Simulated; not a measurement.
# CHO2 (charge +1): geometry optimisation in Python

What geometry does CHO2 (charge +1) take? A script is to give a geometry optimisation; the system is CHO2 (charge +1). SMILES: O=C=[OH+].

Program: an electronic-structure code through its Python package. Level of theory: r2SCAN/def2-SVP. These are calculated values, not measurements.

## 1. Starting point

Bond lengths: O1–C2 1.173 Å, C2–O3 1.399 Å, O3–H4 0.984 Å. Angles: O1–C2–O3 178.5°, C2–O3–H4 109.2°.

The script holds or builds the structure itself.

## 2. Script

File cho2_opt.py:

```python
# -*- coding: utf-8 -*-
import itertools
import warnings

import dft as az
from ase import Atoms
from ase.data import atomic_numbers, covalent_radii
import numpy as np

config = {
    'basis': 'def2-SVP',
    'functional': 'r2scan',
    'net_charge': 1,
}


def main():
    warnings.simplefilter('ignore', az.DeckWarning)

    atoms = Atoms(['O', 'C', 'O', 'H'], positions=[
        (1.6627, -0.1415, -0.1218),
        (0.5138, -0.1328, 0.1156),
        (-0.862, -0.1036, 0.3676),
        (-1.3145, 0.3779, -0.3614),
    ])
    system = az.Crystal.molecule_from_ase(atoms)

    model = (
        system.calculation()
        .basis(gaussian=config['basis'])
        .functional(config['functional'])
        .charge(config['net_charge'])
    )
    symbols = [site.symbol for site in system.cartesian_sites]
    start = np.array([site.position_ang for site in system.cartesian_sites], dtype=float)
    def progress(event):
        if event['event'] == 'relax_step':
            row = event['data']
            print(f'step {row["step"]:3d}  E = {row["lagrangian_ev"]:.6f} eV  largest force component {row["allowed_force_max_ev_ang"]:.4f} eV/A')


    r = model.relax(force_tolerance=0.01, max_steps=100).session().plan().execute(on_event=progress).report
    end = np.array(r['positions_ang'])

    print('reference energy %16.6f eV' % r['reference_energy_ev'])
    print('total energy     %16.6f eV' % r['free_energy_ev'])
    print('occupied orbitals outside the frozen core (up, down):', r['n_occupied'], ' frozen:', r['n_frozen'], ' virtual:', r['n_virtual'])

    radius = [covalent_radii[atomic_numbers[s]] for s in symbols]
    span = lambda where, i, j: np.linalg.norm(where[i] - where[j])
    bonded = [(i, j) for i, j in itertools.combinations(range(len(symbols)), 2) if min(span(start, i, j), span(end, i, j)) < 1.2 * (radius[i] + radius[j])]
    print('pair        before    after (A)')
    for i, j in bonded:
        print(f'{symbols[i]}{i}-{symbols[j]}{j}'.ljust(10), f'{span(start, i, j):8.4f} {span(end, i, j):8.4f}')
    with open('cho2_opt.xyz', 'w') as handle:
        handle.write(f'{len(symbols)}\nrelaxed CHO2(+)\n')
        handle.writelines(f'{s:2s} {x:11.6f} {y:11.6f} {z:11.6f}\n' for s, (x, y, z) in zip(symbols, end))


if __name__ == '__main__':
    main()
```

## 3. The calls as engine input

The package turns the script's settings into the engine's input:

```yaml
crystal:
  periodic: [false, false, false]
  atoms:
    - { symbol: O, position_ang: [1.6627, -0.1415, -0.1218] }
    - { symbol: C, position_ang: [0.5138, -0.1328, 0.1156] }
    - { symbol: O, position_ang: [-0.862, -0.1036, 0.3676] }
    - { symbol: H, position_ang: [-1.3145, 0.3779, -0.3614] }
basis:
  gaussian:
    orbitals: def2-SVP
hamiltonian:
  xc: r2scan
total_charge: 1.0
relax:
  f_tol: 0.01
  max_steps: 100
```

## 4. The run

On the command line:

```bash
$ python cho2_opt.py
```

Without the output at hand: what should come out? Wanted: total energy; moves of the relaxation; energy gained; last largest force component.

**Answer**, as computed:

| quantity | value |
| --- | --- |
| total energy | -5131.0892 eV |
| moves of the relaxation | 8 |
| energy gained | 0.997 eV |
| last largest force component | 0.0091 eV/Å |

What this shows: The relaxed geometry gives a rotational constant A of 814840 MHz for the commonest isotopes; measured is 789948 MHz (“Accurate sub-millimetre rest-frequencies for HOCO^+ and DOCO^+ ions”, 2017, arxiv:1703.08609), a miss of +3.2 %. Ground-state constants hold zero-point motion. After 8 moves the largest shift is 0.164 Å, of atom 3 (O). The end point is the stationary point reached from this start; no frequency run checks that it is a minimum, and the basis set is modest.

**Sources of the measured values.**

From “Accurate sub-millimetre rest-frequencies for HOCO^+ and DOCO^+ ions”, 2017, arxiv:1703.08609, for the gas of CHO2: rotational constant 789948 ± 0.023 MHz.

Two timed runs behind this (inputs of 4 atoms) took 12 s of wall time each, on one thread of Arm Neoverse V2. The hosts were shared with other jobs. The program was a development build.
